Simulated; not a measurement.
**NH2Cl (triplet): correlated methods under varied settings at distance Cl1–H2 along a hydrogen transfer = 1.470 Å**

What do other methods and options give for NH2Cl (triplet) at this geometry, and how long do they take?

Method: the settings change from run to run; program: unnamed code, Gaussian basis.

5 further runs of the same task are left out: 5 that didn't finish.

### Step 1. The system

The geometry derives from fragments relaxed apart (PBE0/def2-TZVP) and kept rigid, so it is no stationary point. A hydrogen atom is moved between rigid fragments.

4 atoms, charge 0, spin multiplicity 3.

Atoms are counted from 1 here; the program's logs count them from 0.

Bond lengths: Cl1–H2 1.470 Å, H2–N3 1.183 Å, N3–H4 1.040 Å. Angles: Cl1–H2–N3 180.0°, H2–N3–H4 105.0°.

### Step 2. NEVPT2(2,4)/cc-pVDZ

Contents of in.yaml:

```yaml
crystal:
  periodic: [false, false, false]
  atoms:
    - {symbol: Cl, position_ang: [-0.807892, 0.019664, 0.000000]}
    - {symbol: H, position_ang: [0.662108, 0.019664, 0.000000]}
    - {symbol: N, position_ang: [1.845108, 0.019664, 0.000000]}
    - {symbol: H, position_ang: [2.114189, -0.984563, 0.000000]}
basis:
  gaussian: {orbitals: cc-pVDZ}
magnetization: {spin_polarized: false, initial_magnetization: 2}
correlation: {method: sc_nevpt2, electrons: valence, active_space: {window: {electrons: 2, orbitals: 4}, states: [{multiplicity: 3, weights: [0.5, 1, 1, 0.5]}]}}
```

Launch:

```bash
$ dft run in.yaml --threads 1 --pin off --events-out ev --progress --plain --max-ram 2393MiB
```

The program printed:

```text
Functional definition: HF
  name "HF"
  cite "Fock, Z. Phys. 61, 126 (1930) doi:10.1007/BF01340294"
  parent pbe
  exchange = exact_x
  correlation = 0
773 factors; integrals over basis functions are off by at most 2.3e-7 eV
mean field evaluation 1: about -14013.1270 eV, gradient 1.3e1 eV
mean field evaluation 2: about -14013.1461 eV, gradient 1.3e1 eV
mean field evaluation 4: about -14013.8894 eV, gradient 2.4e0 eV
mean field evaluation 8: about -14013.9410 eV, gradient 5.4e-1 eV
mean field evaluation 16: about -14013.9500 eV, gradient 1.6e-6 eV
mean field evaluation 32: about -14012.0552 eV, gradient 1.4e-1 eV
mean field evaluation 64: about -14010.9150 eV, gradient 1.9e0 eV
mean field evaluation 96: about -14012.0492 eV, gradient 1.0e0 eV
mean field -14013.94996722 eV, -515.0031622990 hartree, gradient 1.7e-6 eV, S^2 2.000000; 8 other end points of the search recorded, 0 dependent functions left out
reference -14013.94996722 eV, -515.0031622990 hartree; 14, 12 occupied and 28, 30 virtual orbitals, 773 factors
state -14013.21875918 eV, -514.9762908992 hartree
state -14004.09712153 eV, -514.6410768982 hartree
state -14003.73197104 eV, -514.6276578651 hartree
state -13999.20528688 eV, -514.4613052908 hartree
state -14013.21875918 eV, -514.9762908992 hartree; corrected -14022.12792575 eV, -515.3036967315 hartree
state -14004.09712153 eV, -514.6410768982 hartree; corrected -14012.20420972 eV, -514.9390068941 hartree
state -14003.73197104 eV, -514.6276578651 hartree; corrected -14011.59904463 eV, -514.9167674873 hartree
state -13999.20528688 eV, -514.4613052908 hartree; corrected -14009.10904793 eV, -514.8252617963 hartree
Total energy: -14013.14058040 eV, -514.9734178818 hartree
```

Run time: 2.2 s. Hardware: 1 thread of Arm Neoverse V2, shared host.


### Step 3. CCSD(T)/6-31G*

Contents of in.yaml:

```yaml
crystal:
  periodic: [false, false, false]
  atoms:
    - {symbol: Cl, position_ang: [-0.807892, 0.019664, 0.000000]}
    - {symbol: H, position_ang: [0.662108, 0.019664, 0.000000]}
    - {symbol: N, position_ang: [1.845108, 0.019664, 0.000000]}
    - {symbol: H, position_ang: [2.114189, -0.984563, 0.000000]}
basis:
  gaussian: {orbitals: "6-31G*"}
magnetization: {spin_polarized: false, initial_magnetization: 2}
hamiltonian: {xc: {name: B3LYP}}
correlation: {method: ccsd_t, electrons: outside_noble_gas}
```

Launched as before.

The program printed, cut to the lines that bear on the results:

```text
Functional definition: B3LYP
  name "B3LYP"
  cite "Stephens, Devlin, Chabalowski & Frisch, J. Phys. Chem. 98, 11623 (1994) doi:10.1021/j100096a001"
  cite "Becke, Phys. Rev. A 38, 3098 (1988) doi:10.1103/PhysRevA.38.3098"
  cite "Lee, Yang & Parr, Phys. Rev. B 37, 785 (1988) doi:10.1103/PhysRevB.37.785"
  cite "Vosko, Wilk & Nusair, Can. J. Phys. 58, 1200 (1980) doi:10.1139/p80-159"
[...]
364 factors; integrals over basis functions are off by at most 9.5e-4 eV
[...]
mean field -14041.26779752 eV, -516.0070740456 hartree, gradient 4.2e-6 eV, S^2 2.000000; 2 other end points of the search recorded, 0 dependent functions left out
[...]
6 core orbitals not correlated: weight in the atoms' cores, before any rotation towards them, 1.000 or more for the frozen orbitals, at most 0.000 for the correlated occupied ones
reference -14012.43562158 eV, -514.9475111230 hartree; 8, 6 occupied and 24, 26 virtual orbitals, 364 factors
second order -7.40410647 eV of doubles, -0.43318399 eV of singles
cycle   1  -8.15580941 eV  change   -3.2e-1 eV  update   6.8e-2
[...]
cycle  14  -8.42784819 eV  change    1.1e-5 eV  update   7.7e-6
perturbative correction -0.18500411 eV, -0.0067987757 hartree
Total energy: -14021.04847388 eV, -515.2640276070 hartree
```

Wall time 1.9 s (1 thread of Arm Neoverse V2, shared host).

From the report: correlation -8.6129 eV; T1 0.022; largest double amplitude 0.06. The orbitals are Kohn-Sham ones, so correlation energy and T1 don't compare with those on Hartree-Fock orbitals.

### Step 4. CCSD on UHF/def2-SVPD

Edit in.yaml of step 3 so:

```diff
@@ -8,5 +8,4 @@
 basis:
-  gaussian: {orbitals: "6-31G*"}
-magnetization: {spin_polarized: false, initial_magnetization: 2}
-hamiltonian: {xc: {name: B3LYP}}
-correlation: {method: ccsd_t, electrons: outside_noble_gas}
+  gaussian: {orbitals: def2-SVPD}
+magnetization: {spin_polarized: true, initial_magnetization: 2}
+correlation: {method: ccsd, electrons: valence}
```

The command is unchanged.

The program printed, cut to the lines that bear on the results:

```text
Functional definition: HF
  name "HF"
  cite "Fock, Z. Phys. 61, 126 (1930) doi:10.1007/BF01340294"
  parent pbe
[...]
601 factors; integrals over basis functions are off by at most 1.3e-3 eV
[...]
mean field -14009.11837232 eV, -514.8256044611 hartree, gradient 1.9e-6 eV, S^2 2.045040; 9 other end points of the search recorded, 0 dependent functions left out
determinant -14009.11837232 eV, -514.8256044611 hartree, with singles and doubles -14017.95054009 eV, -515.1501806402 hartree
determinant -14007.27454331 eV, -514.7578449950 hartree, with singles and doubles -14016.12277547 eV, -515.0830115294 hartree
determinant -14007.22466529 eV, -514.7560120116 hartree, with singles and doubles -14016.04408550 eV, -515.0801197264 hartree
determinant -14006.03964222 eV, -514.7124632169 hartree, with singles and doubles -14014.99618057 eV, -515.0416099304 hartree
6 core orbitals not correlated: weight in the atoms' cores, before any rotation towards them, 1.000 or more for the frozen orbitals, at most 0.000 for the correlated occupied ones
reference -14009.11837232 eV, -514.8256044611 hartree; 8, 6 occupied and 49, 51 virtual orbitals, 601 factors
second order -7.89518845 eV of doubles, -0.00000000 eV of singles
cycle   1  -8.83038703 eV  change   -2.6e-1 eV  update   2.3e-2
[...]
cycle  11  -8.85837991 eV  change    5.7e-6 eV  update   1.7e-5
Total energy: -14017.97675223 eV, -515.1511439185 hartree
```

It took 11 s on 1 thread of Arm Neoverse V2, shared host.

From the report: ⟨S²⟩ of the determinant 2.045 (pure triplet: 2.00); correlation -8.8584 eV; T1 0.021; largest double amplitude 0.05.

### Step 5. The runs in one table

```
                                       level         correlated  functions  energy (eV)   time
NEVPT2(2,4)/cc-pVDZ (mean of several states)            valence         42  -14013.1406  2.2 s
          CCSD(T)/6-31G* (on B3LYP orbitals)  outside noble gas         38  -14021.0485  1.9 s
                       CCSD on UHF/def2-SVPD            valence         63  -14017.9768   11 s
```

### Step 6. Outcome

| quantity | value |
| --- | --- |
| runs | 3 |
| quickest | CCSD(T)/6-31G* (on B3LYP orbitals), 1.9 s |
| slowest | CCSD on UHF/def2-SVPD, 11 s |

Total energies in different bases, with other cores or another treatment of relativity can't be set against each other. CCSD on UHF/def2-SVPD took 6 times as long as CCSD(T)/6-31G* (on B3LYP orbitals); the jobs differ in more than the method.
